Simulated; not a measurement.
**AlSiH (singlet): correlated methods under varied settings at a displaced geometry (v2)**

What do other methods and options give for AlSiH (singlet) at this geometry, and how long do they take?

Computed with an electronic-structure code, Gaussian basis. Level: the settings change from run to run.

15 further runs of the same task are left out: 3 for a known fault of the program, 6 that didn't finish, 6 set aside as unsound or not needed. Runs told in other sessions of the task aren't counted.

**1. The system**

The geometry is a PBE0/def2-TZVP stationary point (not a proven minimum) with its atoms shifted at random (size 0.100 Å).

3 atoms, charge 0, spin multiplicity 1.

Atoms are counted from 1 here; the program's logs count them from 0.

Bond lengths: Si1–Al2 2.640 Å, Si1–H3 1.523 Å. Angles: Al2–Si1–H3 77.8°.

**2. BCCD on RHF/cc-pVTZ-DK**

in.yaml

```yaml
crystal:
  periodic: [false, false, false]
  atoms:
    - {symbol: Si, position_ang: [0.080919, -0.069607, 1.272070]}
    - {symbol: Al, position_ang: [-0.083955, 0.019133, -1.361637]}
    - {symbol: H, position_ang: [-0.007335, 1.427366, 1.004373]}
basis:
  gaussian: {orbitals: cc-pVTZ-DK}
magnetization: {spin_polarized: false}
correlation: {method: bccd, electrons: valence}
output: {forces: true}
```

Run with:

```
dft run in.yaml --threads 1 --pin off --events-out ev --progress --plain --max-ram 2393MiB
```

The program printed:

```text
Functional definition: HF
  name "HF"
  cite "Fock, Z. Phys. 61, 126 (1930) doi:10.1007/BF01340294"
  parent pbe
  exchange = exact_x
  correlation = 0
503 factors; integrals over basis functions are off by at most 1.2e-3 eV
mean field evaluation 1: about -14484.3940 eV, gradient 1.3e1 eV
mean field evaluation 2: about -14484.3965 eV, gradient 1.3e1 eV
mean field evaluation 4: about -14485.6913 eV, gradient 1.6e0 eV
mean field evaluation 8: about -14485.7244 eV, gradient 2.0e-1 eV
mean field evaluation 16: about -14485.8356 eV, gradient 1.0e0 eV
mean field evaluation 32: about -14485.7244 eV, gradient 1.9e-1 eV
mean field evaluation 64: about -14485.7241 eV, gradient 3.4e-1 eV
mean field evaluation 96: about -14485.7257 eV, gradient 3.4e-3 eV
mean field evaluation 128: about -14485.7229 eV, gradient 2.5e-1 eV
mean field evaluation 160: about -14485.7257 eV, gradient 2.5e-6 eV
mean field evaluation 192: about -14481.7267 eV, gradient 8.9e0 eV
mean field -14486.82424122 eV, -532.3809713425 hartree, gradient 2.2e-6 eV, S^2 0.000000; 8 other end points of the search recorded, 0 dependent functions left out; unrestricted orbitals would lower it
determinant -14486.82424122 eV, -532.3809713425 hartree, with singles and doubles -14492.07569292 eV, -532.5739586331 hartree
determinant -14485.72567300 eV, -532.3405997051 hartree, with singles and doubles -14491.43034807 eV, -532.5502426473 hartree
10 core orbitals not correlated: weight in the atoms' cores, before any rotation towards them, 1.000 or more for the frozen orbitals, at most 0.000 for the correlated occupied ones
reference -14486.82424122 eV, -532.3809713425 hartree; 4, 4 occupied and 68, 68 virtual orbitals, 503 factors
second order -4.10898266 eV of doubles, -0.00000000 eV of singles
cycle   1  -5.11243378 eV  change   -1.9e-1 eV  update   2.5e-2
cycle   2  -5.12119746 eV  change   -8.8e-3 eV  update   6.3e-3
cycle   3  -5.12276151 eV  change   -1.6e-3 eV  update   2.9e-3
cycle   4  -5.12405860 eV  change   -1.3e-3 eV  update   1.5e-3
cycle   5  -5.12448150 eV  change   -4.2e-4 eV  update   9.4e-4
cycle   6  -5.12467861 eV  change   -2.0e-4 eV  update   5.2e-4
cycle   7  -5.12487801 eV  change   -2.0e-4 eV  update   2.5e-4
cycle   8  -5.12489819 eV  change   -2.0e-5 eV  update   1.1e-4
cycle   9  -5.12487726 eV  change    2.1e-5 eV  update   5.4e-5
cycle  10  -5.12488553 eV  change   -8.3e-6 eV  update   3.0e-5
cycle  11  -5.12489789 eV  change   -1.2e-5 eV  update   1.6e-5
cycle  12  -5.12490390 eV  change   -6.0e-6 eV  update   7.2e-6
cycle  13  -5.12490398 eV  change   -8.7e-8 eV  update   3.2e-6
cycle  14  -5.12490360 eV  change    3.8e-7 eV  update   1.3e-6
cycle  15  -5.12490361 eV  change   -7.1e-9 eV  update   6.2e-7
cycle  16  -5.12490366 eV  change   -5.3e-8 eV  update   3.4e-7
the calculation of the forces begins
Total energy: -14491.94914488 eV, -532.5693080783 hartree
Relativity: scalar
Atom 0 at     0.080919    -0.069607     1.272070 Å, force     0.011453    -0.248711    -0.008163 eV/Å
Atom 1 at    -0.083955     0.019133    -1.361637 Å, force     0.001517    -0.034837    -0.002573 eV/Å
Atom 2 at    -0.007335     1.427366     1.004373 Å, force    -0.012970     0.283548     0.010736 eV/Å
Dipole moment:    -0.007679    -0.041537    -0.158656 e Å
```

Run time: 7.5 s. Hardware: 1 thread of Intel Xeon at 2.60GHz, shared host; peak memory 0.29 GiB.

From the report: correlation -5.1249 eV; largest double amplitude 0.10.

**3. MP2 on UHF/aug-cc-pVDZ**

in.yaml: that of step 2 with these lines changed.

```diff
@@ -7,5 +7,6 @@
 basis:
-  gaussian: {orbitals: cc-pVTZ-DK}
-magnetization: {spin_polarized: false}
-correlation: {method: bccd, electrons: valence}
+  gaussian: {orbitals: aug-cc-pVDZ}
+magnetization: {spin_polarized: true, initial_magnetization: 0}
+hamiltonian: {pseudopotentials: {relativity: none}}
+correlation: {method: mp2, electrons: outside_noble_gas}
 output: {forces: true}
```

Same command.

The program printed:

```text
Functional definition: HF
  name "HF"
  cite "Fock, Z. Phys. 61, 126 (1930) doi:10.1007/BF01340294"
  parent pbe
  exchange = exact_x
  correlation = 0
636 factors; integrals over basis functions are off by at most 1.0e-3 eV
mean field evaluation 1: about -14455.7653 eV, gradient 8.7e0 eV
mean field evaluation 2: about -14455.7655 eV, gradient 8.7e0 eV
mean field evaluation 4: about -14457.0589 eV, gradient 1.0e0 eV
mean field evaluation 8: about -14457.0940 eV, gradient 4.7e-3 eV
mean field evaluation 16: about -14457.1538 eV, gradient 4.3e-1 eV
mean field evaluation 32: about -14457.6800 eV, gradient 3.7e-3 eV
mean field evaluation 64: about -14457.6841 eV, gradient 4.5e-1 eV
mean field evaluation 96: about -14458.2110 eV, gradient 1.9e-6 eV
mean field evaluation 128: about -14458.8048 eV, gradient 8.1e-6 eV
mean field evaluation 160: about -14458.2160 eV, gradient 9.7e-2 eV
mean field evaluation 192: about -14458.2182 eV, gradient 2.9e-1 eV
mean field evaluation 224: about -14458.6826 eV, gradient 1.2e0 eV
mean field evaluation 256: about -14456.6956 eV, gradient 5.7e0 eV
mean field -14458.89038190 eV, -531.3544209471 hartree, gradient 1.9e-6 eV, S^2 1.136439; 23 other end points of the search recorded, 0 dependent functions left out
10 core orbitals not correlated: weight in the atoms' cores, before any rotation towards them, 1.000 or more for the frozen orbitals, at most 0.000 for the correlated occupied ones
reference -14458.89038190 eV, -531.3544209471 hartree; 4, 4 occupied and 49, 49 virtual orbitals, 636 factors
second order -3.00153771 eV of doubles, -0.00000000 eV of singles
the calculation of the forces begins
Total energy: -14461.89191961 eV, -531.4647254234 hartree
Atom 0 at     0.080919    -0.069607     1.272070 Å, force    -0.007853    -0.419879    -0.459611 eV/Å
Atom 1 at    -0.083955     0.019133    -1.361637 Å, force     0.034636    -0.000471     0.567597 eV/Å
Atom 2 at    -0.007335     1.427366     1.004373 Å, force    -0.026783     0.420350    -0.107986 eV/Å
Dipole moment:    -0.021295    -0.031287    -0.373848 e Å
```

Wall time 9 s (1 thread of Intel Xeon at 2.60GHz, shared host).

From the report: ⟨S²⟩ of the determinant 1.136 (pure singlet: 0.00). The determinant of MP2 (⟨S²⟩ 1.14) is far from a pure spin state, so its energy mixes those of several spin states; that is harmless only where they are near-degenerate.

**4. CCSD/6-31G***

in.yaml

```yaml
crystal:
  periodic: [false, false, false]
  atoms:
    - {symbol: Si, position_ang: [0.080919, -0.069607, 1.272070]}
    - {symbol: Al, position_ang: [-0.083955, 0.019133, -1.361637]}
    - {symbol: H, position_ang: [-0.007335, 1.427366, 1.004373]}
basis:
  gaussian: {orbitals: "6-31G*"}
magnetization: {spin_polarized: false}
hamiltonian: {xc: {name: PBE0}}
correlation: {method: ccsd, electrons: outside_noble_gas}
scf: {lower_state_search: off}
```

The command is unchanged.

The program printed:

```text
Functional definition: PBE0
  name "PBE0"
  cite "Adamo & Barone, J. Chem. Phys. 110, 6158 (1999) doi:10.1063/1.478522"
  cite "Perdew, Burke & Ernzerhof, Phys. Rev. Lett. 77, 3865 (1996) doi:10.1103/PhysRevLett.77.3865"
  parent pbe
  parameter a = 0.25
  parameter kappa = 0.804
  parameter beta = 0.06672455060314922
  exchange = (1 - a)*pbe_x(kappa = kappa, mu = beta*pi^2/3) + a*exact_x
  correlation = pbe_c(beta = beta)
these checks for a lower state are left out or cut short: stability, starts, cluster_reference, orbital_swaps, neighbouring_geometries, increment
362 factors; integrals over basis functions are off by at most 9.8e-4 eV
mean field evaluation 1: about -14476.6748 eV, gradient 2.0e1 eV
mean field evaluation 2: about -14476.6739 eV, gradient 2.0e1 eV
mean field evaluation 4: about -14479.0748 eV, gradient 8.0e0 eV
mean field evaluation 8: about -14479.4446 eV, gradient 1.4e-1 eV
mean field evaluation 16: about -14479.4447 eV, gradient 2.2e-5 eV
mean field -14480.05366345 eV, -532.1321571988 hartree, gradient 1.6e-6 eV, S^2 0.000000; 0 other end points of the search recorded, 0 dependent functions left out
10 core orbitals not correlated: weight in the atoms' cores, before any rotation towards them, 1.000 or more for the frozen orbitals, at most 0.000 for the correlated occupied ones
reference -14456.95918309 eV, -531.2834506996 hartree; 4, 4 occupied and 26, 26 virtual orbitals, 362 factors
second order -3.05065169 eV of doubles, -0.10805497 eV of singles
cycle   1  -3.71127610 eV  change   -5.6e-1 eV  update   8.3e-2
cycle   2  -3.99485293 eV  change   -2.8e-1 eV  update   3.8e-2
cycle   3  -4.03201158 eV  change   -3.7e-2 eV  update   1.4e-2
cycle   4  -4.03571920 eV  change   -3.7e-3 eV  update   7.8e-3
cycle   5  -4.03793961 eV  change   -2.2e-3 eV  update   4.7e-3
cycle   6  -4.03869516 eV  change   -7.6e-4 eV  update   3.0e-3
cycle   7  -4.03957248 eV  change   -8.8e-4 eV  update   1.6e-3
cycle   8  -4.04006512 eV  change   -4.9e-4 eV  update   7.4e-4
cycle   9  -4.03982518 eV  change    2.4e-4 eV  update   3.3e-4
cycle  10  -4.03984905 eV  change   -2.4e-5 eV  update   1.5e-4
cycle  11  -4.03986072 eV  change   -1.2e-5 eV  update   7.3e-5
cycle  12  -4.03986919 eV  change   -8.5e-6 eV  update   2.9e-5
cycle  13  -4.03985616 eV  change    1.3e-5 eV  update   1.4e-5
cycle  14  -4.03984737 eV  change    8.8e-6 eV  update   6.3e-6
Total energy: -14460.99903046 eV, -531.4319123522 hartree
Checks for a lower state left out: stability, starts, cluster_reference, orbital_swaps, neighbouring_geometries, increment
```

Wall time 0.84 s (1 thread of Intel Xeon at 2.60GHz, shared host).

From the report: correlation -4.0398 eV; T1 0.012; largest double amplitude 0.10. The orbitals are Kohn-Sham ones, so correlation energy and T1 don't compare with those on Hartree-Fock orbitals.

**5. HF/6-31G**

in.yaml

```yaml
crystal:
  periodic: [false, false, false]
  atoms:
    - {symbol: Si, position_ang: [0.080919, -0.069607, 1.272070]}
    - {symbol: Al, position_ang: [-0.083955, 0.019133, -1.361637]}
    - {symbol: H, position_ang: [-0.007335, 1.427366, 1.004373]}
basis:
  gaussian: {orbitals: 6-31G}
magnetization: {spin_polarized: true, initial_magnetization: 0}
hamiltonian: {xc: hf}
output: {orbitals: {seedname: orbitals}}
```

Launched as before.

The program printed:

```text
Functional definition: HF
  name "HF"
  cite "Fock, Z. Phys. 61, 126 (1930) doi:10.1007/BF01340294"
  parent pbe
  exchange = exact_x
  correlation = 0
310 factors; integrals over basis functions are off by at most 2.1e-4 eV
mean field evaluation 1: about -14454.2620 eV, gradient 8.0e0 eV
mean field evaluation 2: about -14454.2632 eV, gradient 8.0e0 eV
mean field evaluation 4: about -14455.4002 eV, gradient 7.7e-1 eV
mean field evaluation 8: about -14455.4173 eV, gradient 5.8e-3 eV
mean field evaluation 16: about -14455.4690 eV, gradient 3.7e-1 eV
mean field evaluation 32: about -14456.0166 eV, gradient 1.7e-1 eV
mean field evaluation 64: about -14455.3781 eV, gradient 1.3e0 eV
mean field evaluation 96: about -14456.8640 eV, gradient 6.8e-1 eV
mean field evaluation 128: about -14456.9418 eV, gradient 1.7e-1 eV
mean field evaluation 160: about -14454.8474 eV, gradient 5.0e0 eV
mean field evaluation 192: about -14455.4169 eV, gradient 7.3e-2 eV
mean field evaluation 224: about -14450.5500 eV, gradient 8.4e0 eV
mean field -14456.96958167 eV, -531.2838328406 hartree, gradient 7.9e-6 eV, S^2 1.086775; 14 other end points of the search recorded, 0 dependent functions left out
reference -14456.96958167 eV, -531.2838328406 hartree; 14, 14 occupied and 14, 14 virtual orbitals, 310 factors
Total energy: -14456.96958167 eV, -531.2838328406 hartree
```

Wall time 1 s (1 thread of Intel Xeon at 2.60GHz, shared host).

From the report: ⟨S²⟩ of the determinant 1.087 (pure singlet: 0.00). The determinant of HF (⟨S²⟩ 1.09) is far from a pure spin state, so its energy mixes those of several spin states; that is harmless only where they are near-degenerate.

**6. CCSD on RHF/x2c-TZVPPall**

in.yaml

```yaml
crystal:
  periodic: [false, false, false]
  atoms:
    - {symbol: Si, position_ang: [0.080919, -0.069607, 1.272070]}
    - {symbol: Al, position_ang: [-0.083955, 0.019133, -1.361637]}
    - {symbol: H, position_ang: [-0.007335, 1.427366, 1.004373]}
basis:
  gaussian: {orbitals: x2c-TZVPPall, point_charges: [{charge: -0.50, position_ang: [3.018, 0.573, -0.939]}]}
magnetization: {spin_polarized: false}
correlation: {method: ccsd, electrons: valence}
scf: {lower_state_search: off}
output: {forces: true}
```

Same command.

The program printed:

```text
Functional definition: HF
  name "HF"
  cite "Fock, Z. Phys. 61, 126 (1930) doi:10.1007/BF01340294"
  parent pbe
  exchange = exact_x
  correlation = 0
these checks for a lower state are left out or cut short: starts, cluster_reference, orbital_swaps, neighbouring_geometries, increment
570 factors; integrals over basis functions are off by at most 1.2e-3 eV
mean field evaluation 1: about -14483.9179 eV, gradient 1.4e1 eV
mean field evaluation 2: about -14483.9181 eV, gradient 1.4e1 eV
mean field evaluation 4: about -14485.4326 eV, gradient 1.9e0 eV
mean field evaluation 8: about -14485.4683 eV, gradient 2.2e-1 eV
mean field evaluation 16: about -14487.0681 eV, gradient 2.6e-1 eV
mean field -14487.06813002 eV, -532.3899340909 hartree, gradient 3.9e-6 eV, S^2 0.000000; 0 other end points of the search recorded, 0 dependent functions left out; unrestricted orbitals would lower it
10 core orbitals not correlated: weight in the atoms' cores, before any rotation towards them, 1.000 or more for the frozen orbitals, at most 0.000 for the correlated occupied ones
reference -14487.06813002 eV, -532.3899340909 hartree; 4, 4 occupied and 84, 84 virtual orbitals, 570 factors
second order -4.07215823 eV of doubles, -0.00000000 eV of singles
cycle   1  -4.72845512 eV  change   -6.6e-1 eV  update   8.6e-2
cycle   2  -5.04845631 eV  change   -3.2e-1 eV  update   3.9e-2
cycle   3  -5.08096403 eV  change   -3.3e-2 eV  update   1.4e-2
cycle   4  -5.08448863 eV  change   -3.5e-3 eV  update   6.7e-3
cycle   5  -5.08488422 eV  change   -4.0e-4 eV  update   3.7e-3
cycle   6  -5.08506492 eV  change   -1.8e-4 eV  update   2.1e-3
cycle   7  -5.08579241 eV  change   -7.3e-4 eV  update   1.0e-3
cycle   8  -5.08610785 eV  change   -3.2e-4 eV  update   4.4e-4
cycle   9  -5.08597833 eV  change    1.3e-4 eV  update   2.5e-4
cycle  10  -5.08597216 eV  change    6.2e-6 eV  update   1.9e-4
cycle  11  -5.08601575 eV  change   -4.4e-5 eV  update   1.6e-4
cycle  12  -5.08606552 eV  change   -5.0e-5 eV  update   1.4e-4
cycle  13  -5.08606048 eV  change    5.0e-6 eV  update   1.1e-4
cycle  14  -5.08599040 eV  change    7.0e-5 eV  update   7.0e-5
cycle  15  -5.08596959 eV  change    2.1e-5 eV  update   3.6e-5
cycle  16  -5.08597917 eV  change   -9.6e-6 eV  update   1.7e-5
cycle  17  -5.08598570 eV  change   -6.5e-6 eV  update   9.7e-6
cycle  18  -5.08598647 eV  change   -7.6e-7 eV  update   5.7e-6
cycle  19  -5.08598415 eV  change    2.3e-6 eV  update   3.2e-6
cycle  20  -5.08598258 eV  change    1.6e-6 eV  update   1.8e-6
cycle  21  -5.08598205 eV  change    5.3e-7 eV  update   1.0e-6
cycle  22  -5.08598200 eV  change    4.9e-8 eV  update   5.3e-7
the calculation of the forces begins
Total energy: -14492.15411203 eV, -532.5768404821 hartree
Relativity: scalar
Atom 0 at     0.080919    -0.069607     1.272070 Å, force     0.105229    -0.141128    -0.172036 eV/Å
Atom 1 at    -0.083955     0.019133    -1.361637 Å, force     0.268652     0.008816     0.103265 eV/Å
Atom 2 at    -0.007335     1.427366     1.004373 Å, force    -0.031567     0.208423     0.042038 eV/Å
Dipole moment:     0.294464     0.009975    -0.258855 e Å
Checks for a lower state left out: starts, cluster_reference, orbital_swaps, neighbouring_geometries, increment
```

It took 7 s on 1 thread of Intel Xeon at 2.60GHz, shared host; peak memory 0.33 GiB.

From the report: correlation -5.0860 eV; T1 0.018; largest double amplitude 0.08.

**7. HF/6-31++G****

in.yaml

```yaml
crystal:
  periodic: [false, false, false]
  atoms:
    - {symbol: Si, position_ang: [0.080919, -0.069607, 1.272070]}
    - {symbol: Al, position_ang: [-0.083955, 0.019133, -1.361637]}
    - {symbol: H, position_ang: [-0.007335, 1.427366, 1.004373]}
basis:
  gaussian: {orbitals: "6-31++G**"}
magnetization: {spin_polarized: false}
hamiltonian: {xc: hf}
accuracy: high
output: {forces: true, orbitals: {seedname: orbitals}}
```

Launched as before.

The program printed:

```text
Functional definition: HF
  name "HF"
  cite "Fock, Z. Phys. 61, 126 (1930) doi:10.1007/BF01340294"
  parent pbe
  exchange = exact_x
  correlation = 0
914 factors; integrals over basis functions are off by at most 4.0e-9 eV
mean field evaluation 1: about -14454.7690 eV, gradient 1.3e1 eV
mean field evaluation 2: about -14454.7742 eV, gradient 1.3e1 eV
mean field evaluation 4: about -14456.0993 eV, gradient 1.5e0 eV
mean field evaluation 8: about -14456.1302 eV, gradient 2.1e-3 eV
mean field evaluation 16: about -14456.1302 eV, gradient 2.1e-3 eV
mean field evaluation 32: about -14457.2828 eV, gradient 3.0e-1 eV
mean field evaluation 64: about -14447.2410 eV, gradient 9.7e0 eV
mean field -14457.28365491 eV, -531.2953748192 hartree, gradient 2.5e-8 eV, S^2 0.000000; 2 other end points of the search recorded, 0 dependent functions left out
the calculation of the forces begins
reference -14457.28365491 eV, -531.2953748192 hartree; 14, 14 occupied and 38, 38 virtual orbitals, 914 factors
Total energy: -14457.28365491 eV, -531.2953748192 hartree
Atom 0 at     0.080919    -0.069607     1.272070 Å, force    -0.005962    -0.036786    -0.126755 eV/Å
Atom 1 at    -0.083955     0.019133    -1.361637 Å, force     0.002960    -0.104456    -0.033764 eV/Å
Atom 2 at    -0.007335     1.427366     1.004373 Å, force     0.003002     0.141241     0.160518 eV/Å
Dipole moment:    -0.008680    -0.054632    -0.185379 e Å
```

It took 1.5 s on 1 thread of Intel Xeon at 2.60GHz, shared host.

(Continued in part 2 of 2.)
